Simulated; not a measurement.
# BH₃ (triplet): correlated methods under varied settings

Aim: run BH₃ (triplet) at one geometry under a spread of methods and options, and see what each costs and gives.

Method: the settings change from run to run; program: unnamed code, Gaussian basis.

16 further runs of the same task are left out: 2 for a known fault of the program, 4 that didn't finish, 10 set aside as unsound or not needed.

## 1. What is computed

The geometry is a PBE0/def2-TZVP stationary point (not a proven minimum) of the parent state, kept for this charge and spin.

4 atoms, charge 0, spin multiplicity 3.

Atoms are counted from 1 here; the program's logs count them from 0.

Bond lengths: B1–H2 1.276 Å, B1–H3 1.174 Å, B1–H4 1.276 Å. Angles: H2–B1–H3 145.8°, H2–B1–H4 68.5°, H3–B1–H4 145.8°.

## 2. BCCD(T) on ROHF/6-31++G**

Contents of in.yaml:

```yaml
crystal:
  periodic: [false, false, false]
  atoms:
    - {symbol: B, position_ang: [0.000000, 0.000000, 0.068140]}
    - {symbol: H, position_ang: [0.000000, 0.717784, -0.986606]}
    - {symbol: H, position_ang: [0.000000, 0.000000, 1.242354]}
    - {symbol: H, position_ang: [0.000000, -0.717784, -0.986606]}
basis:
  gaussian: {orbitals: "6-31++G**"}
magnetization: {spin_polarized: false, initial_magnetization: 2}
correlation: {method: bccd_t, electrons: valence}
output: {forces: true}
```

Started as:

```bash
> dft run in.yaml --threads 1 --pin off --events-out ev --progress --plain --max-ram 2393MiB
```

The program printed (excerpt; [...] marks lines left out):

```text
Functional definition: HF
  name "HF"
  cite "Fock, Z. Phys. 61, 126 (1930) doi:10.1007/BF01340294"
  parent pbe
[...]
337 factors; integrals over basis functions are off by at most 1.3e-3 eV
[...]
mean field -713.82516350 eV, -26.2325909107 hartree, gradient 1.6e-6 eV, S^2 2.000000; 0 other end points of the search recorded, 0 dependent functions left out
1 core orbitals not correlated: weight in the atoms' cores, before any rotation towards them, 1.000 or more for the frozen orbitals, at most 0.000 for the correlated occupied ones
reference -713.82516350 eV, -26.2325909107 hartree; 4, 2 occupied and 32, 34 virtual orbitals, 337 factors
second order -2.37282699 eV of doubles, -0.07958334 eV of singles
cycle   1  -2.86152773 eV  change   -4.1e-1 eV  update   4.5e-2
[...]
cycle  10  -3.00060349 eV  change   -3.1e-6 eV  update   1.6e-6
perturbative correction -0.05830460 eV, -0.0021426546 hartree
[...]
Total energy: -716.88407159 eV, -26.3450037096 hartree
Atom 0 at     0.000000     0.000000     0.068140 Å, force    -0.000000    -0.000000    -0.705460 eV/Å
Atom 1 at     0.000000     0.717784    -0.986606 Å, force    -0.000000    -0.452184     0.432635 eV/Å
Atom 2 at     0.000000     0.000000     1.242354 Å, force    -0.000000     0.000000    -0.159809 eV/Å
Atom 3 at     0.000000    -0.717784    -0.986606 Å, force    -0.000000     0.452184     0.432635 eV/Å
Dipole moment:    -0.000000     0.000000    -0.265520 e Å
```

It took 1.5 s on 1 thread of Intel Xeon Platinum 8488C, shared host.

From the report: correlation -3.0589 eV; largest double amplitude 0.04.

## 3. CISDTQ/6-31G

Changes to in.yaml since step 2:

```diff
@@ -8,5 +8,6 @@
 basis:
-  gaussian: {orbitals: "6-31++G**"}
+  gaussian: {orbitals: 6-31G, fitting: {mean_field: def2-universal-jkfit}}
 magnetization: {spin_polarized: false, initial_magnetization: 2}
-correlation: {method: bccd_t, electrons: valence}
-output: {forces: true}
+correlation: {active_space: {ras: {orbitals: [2, 2, 10], electrons: 6, max_holes: 4, max_particles: 4}, fixed_orbitals: true}}
+accuracy: high
+scf: {lower_state_search: light}
```

Launched as before.

The program printed:

```text
Functional definition: HF
  name "HF"
  cite "Fock, Z. Phys. 61, 126 (1930) doi:10.1007/BF01340294"
  parent pbe
  exchange = exact_x
  correlation = 0
129 factors; integrals over basis functions are off by at most 6.7e-2 eV
mean field evaluation 1: about -712.6733 eV, gradient 9.9e0 eV
mean field evaluation 2: about -713.1924 eV, gradient 2.2e0 eV
mean field evaluation 4: about -713.2239 eV, gradient 3.0e-2 eV
mean field -713.22386575 eV, -26.2104936258 hartree, gradient 1.7e-8 eV, S^2 2.000000; 0 other end points of the search recorded, 0 dependent functions left out
reference -713.22386575 eV, -26.2104936258 hartree; 5, 3 occupied and 10, 12 virtual orbitals, 129 factors
state -715.20507348 eV, -26.2833016671 hartree
Total energy: -715.20507348 eV, -26.2833016671 hartree
```

It took 0.54 s on 1 thread of Intel Xeon Platinum 8488C, shared host.

From the report: 18,104 determinants.

## 4. CCSDT on ROHF/6-31G*

Contents of in.yaml:

```yaml
crystal:
  periodic: [false, false, false]
  atoms:
    - {symbol: B, position_ang: [0.000000, 0.000000, 0.068140]}
    - {symbol: H, position_ang: [0.000000, 0.717784, -0.986606]}
    - {symbol: H, position_ang: [0.000000, 0.000000, 1.242354]}
    - {symbol: H, position_ang: [0.000000, -0.717784, -0.986606]}
basis:
  gaussian: {orbitals: "6-31G*"}
magnetization: {spin_polarized: false, initial_magnetization: 2}
correlation: {method: ccsdt, electrons: outside_noble_gas}
scf: {lower_state_search: light}
output: {forces: true}
```

Launched as before.

The program printed (excerpt; [...] marks lines left out):

```text
Functional definition: HF
  name "HF"
  cite "Fock, Z. Phys. 61, 126 (1930) doi:10.1007/BF01340294"
  parent pbe
[...]
391 factors; integrals over basis functions are off by at most 1.9e-7 eV
[...]
mean field -713.56503373 eV, -26.2230313178 hartree, gradient 1.0e-6 eV, S^2 2.000000; 0 other end points of the search recorded, 0 dependent functions left out
1 core orbitals not correlated: weight in the atoms' cores, before any rotation towards them, 1.000 or more for the frozen orbitals, at most 0.000 for the correlated occupied ones
reference -713.56503373 eV, -26.2230313178 hartree; 4, 2 occupied and 16, 18 virtual orbitals, 391 factors
second order -1.93712898 eV of doubles, -0.07232029 eV of singles
cycle   1  -2.39514596 eV  change   -3.8e-1 eV  update   5.1e-2
[...]
cycle  12  -2.62425282 eV  change    1.5e-7 eV  update   4.3e-7
[...]
Total energy: -716.18928654 eV, -26.3194708300 hartree
Atom 0 at     0.000000     0.000000     0.068140 Å, force     0.000000     0.000000    -0.879581 eV/Å
Atom 1 at     0.000000     0.717784    -0.986606 Å, force    -0.000000    -0.116207     0.396658 eV/Å
Atom 2 at     0.000000     0.000000     1.242354 Å, force    -0.000000    -0.000000     0.086266 eV/Å
Atom 3 at     0.000000    -0.717784    -0.986606 Å, force    -0.000000     0.116207     0.396658 eV/Å
Dipole moment:    -0.000000     0.000000    -0.261569 e Å
```

It took 1.7 s on 1 thread of Intel Xeon Platinum 8488C, shared host.

From the report: correlation -2.6243 eV; T1 0.021; largest double amplitude 0.06.

## 5. CCSDT on ROHF/def2-SVPD

Changes to in.yaml since step 4:

```diff
@@ -8,6 +8,5 @@
 basis:
-  gaussian: {orbitals: "6-31G*"}
+  gaussian: {orbitals: def2-SVPD}
 magnetization: {spin_polarized: false, initial_magnetization: 2}
-correlation: {method: ccsdt, electrons: outside_noble_gas}
-scf: {lower_state_search: light}
-output: {forces: true}
+correlation: {method: ccsdt, electrons: all}
+scf: {omitted_lower_state_checks: [cluster_reference]}
```

Launched as before.

The program printed (excerpt; [...] marks lines left out):

```text
Functional definition: HF
  name "HF"
  cite "Fock, Z. Phys. 61, 126 (1930) doi:10.1007/BF01340294"
  parent pbe
[...]
729 factors; integrals over basis functions are off by at most 2.4e-7 eV
[...]
mean field -713.34083892 eV, -26.2147923104 hartree, gradient 2.8e-6 eV, S^2 2.000000; 0 other end points of the search recorded, 0 dependent functions left out
reference -713.34083892 eV, -26.2147923104 hartree; 5, 3 occupied and 39, 41 virtual orbitals, 729 factors
second order -2.59516670 eV of doubles, -0.08981249 eV of singles
cycle   1  -3.13546914 eV  change   -4.5e-1 eV  update   5.1e-2
[...]
cycle  13  -3.38057583 eV  change   -2.6e-7 eV  update   4.5e-7
Total energy: -716.72141475 eV, -26.3390261807 hartree
Checks for a lower state left out: cluster_reference
```

Run time: 5.5 s. Hardware: 1 thread of Intel Xeon Platinum 8488C, shared host.

From the report: correlation -3.3806 eV; T1 0.018; largest double amplitude 0.04.

## 6. BCCD on UHF/aug-cc-pVDZ

Contents of in.yaml:

```yaml
crystal:
  periodic: [false, false, false]
  atoms:
    - {symbol: B, position_ang: [0.000000, 0.000000, 0.068140]}
    - {symbol: H, position_ang: [0.000000, 0.717784, -0.986606]}
    - {symbol: H, position_ang: [0.000000, 0.000000, 1.242354]}
    - {symbol: H, position_ang: [0.000000, -0.717784, -0.986606]}
basis:
  gaussian: {orbitals: aug-cc-pVDZ}
magnetization: {spin_polarized: true, initial_magnetization: 2}
hamiltonian: {pseudopotentials: {relativity: scalar}}
correlation: {method: bccd, electrons: valence}
accuracy: high
output: {forces: true}
```

Same command.

The program printed (excerpt; [...] marks lines left out):

```text
Functional definition: HF
  name "HF"
  cite "Fock, Z. Phys. 61, 126 (1930) doi:10.1007/BF01340294"
  parent pbe
[...]
932 factors; integrals over basis functions are off by at most 3.0e-9 eV
[...]
mean field -714.23837402 eV, -26.2477761169 hartree, gradient 1.6e-8 eV, S^2 2.020480; 0 other end points of the search recorded, 0 dependent functions left out
1 core orbitals not correlated: weight in the atoms' cores, before any rotation towards them, 1.000 or more for the frozen orbitals, at most 0.000 for the correlated occupied ones
reference -714.23837402 eV, -26.2477761169 hartree; 4, 2 occupied and 45, 47 virtual orbitals, 932 factors
second order -2.43455756 eV of doubles, -0.00000000 eV of singles
cycle   1  -2.90060739 eV  change   -4.7e-1 eV  update   4.9e-2
[...]
cycle  20  -3.06950647 eV  change   2.5e-10 eV  update  4.4e-10
[...]
Total energy: -717.30788048 eV, -26.3605783990 hartree
Relativity: scalar
Atom 0 at     0.000000     0.000000     0.068140 Å, force     0.000000    -0.000000    -0.503510 eV/Å
Atom 1 at     0.000000     0.717784    -0.986606 Å, force     0.000000    -0.291411     0.107555 eV/Å
Atom 2 at     0.000000     0.000000     1.242354 Å, force    -0.000000     0.000000     0.288401 eV/Å
Atom 3 at     0.000000    -0.717784    -0.986606 Å, force    -0.000000     0.291411     0.107555 eV/Å
Dipole moment:    -0.000000     0.000000    -0.214265 e Å
```

Wall time 8 s (1 thread of Intel Xeon Platinum 8488C, shared host); peak memory 0.4 GiB.

From the report: ⟨S²⟩ of the determinant 2.020 (pure triplet: 2.00); correlation -3.0695 eV; largest double amplitude 0.03.

## 7. The runs in one table

| level | correlated | functions | energy (eV) | time |
| --- | --- | --- | --- | --- |
| BCCD(T) on ROHF/6-31++G** | valence | 37 | -716.8841 | 1.5 s |
| CISDTQ/6-31G | outside noble gas | 15 | -715.2051 | 0.54 s |
| CCSDT on ROHF/6-31G* | outside noble gas | 21 | -716.1893 | 1.7 s |
| CCSDT on ROHF/def2-SVPD | all | 44 | -716.7214 | 5.5 s |
| BCCD on UHF/aug-cc-pVDZ (relativity set) | valence | 50 | -717.3079 | 8 s |

## 8. Outcome

| quantity | value |
| --- | --- |
| runs | 5 |
| quickest | CISDTQ/6-31G, 0.54 s |
| slowest | BCCD on UHF/aug-cc-pVDZ (relativity set), 8 s |

In words: Total energies in different bases, with other cores or another treatment of relativity can't be set against each other. BCCD on UHF/aug-cc-pVDZ (relativity set) took 15 times as long as CISDTQ/6-31G; the jobs differ in more than the method.
